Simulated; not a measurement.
With PBE in a plane-wave PAW code, MgTe in the zinc blende structure (F-43m) relaxes to a = 6.509 Å. Te has 4 nearest neighbours from 2.82 Å (tetrahedral); Mg has 4 nearest neighbours from 2.82 Å (tetrahedral). Against the elements it lies at -0.88 eV/atom, with no fitted shifts.

It is gapped at this level: 2.33 eV (direct). The valence maximum lies at Γ and the conduction minimum at Γ. The screened hybrid HSE06 puts the gap at 3.17 eV. Gap from PBE with spin–orbit coupling: 2.07 eV. The electron mass is 0.17 mₑ (isotropic).

An equation-of-state fit gives a bulk modulus of 33.9 GPa. The relaxed-ion elastic constants in GPa are C11 = 44.1, C12 = 28.9, C44 = 17.4. The elastic constants imply a Debye temperature near 190 K. Perturbation theory gives ε∞ = 5.51. Letting the ions move raises it to ε0 = 8.01. Born charges are Te -1.94, Mg +1.94 e. The phonon dispersion is stable (no imaginary branch). Without the LO–TO term the highest mode at Γ lies at 230 cm⁻¹. Bader charges are Te -1.54, Mg +1.54 e.

Measured, for comparison: gap (eV) 3.67 [0 K or low temperature; 2 K; as given in arXiv:1206.3780] against 2.33 (2.07 with spin–orbit coupling); HSE06 3.17. The calculation is for a static lattice.

The PBE relaxation kept the symmetry of its start. The references are the lowest solids computed at this level, not always the standard phases. Spin–orbit coupling is left out wherever it is not named.

Potentials: the later of the program's two PAW sets.
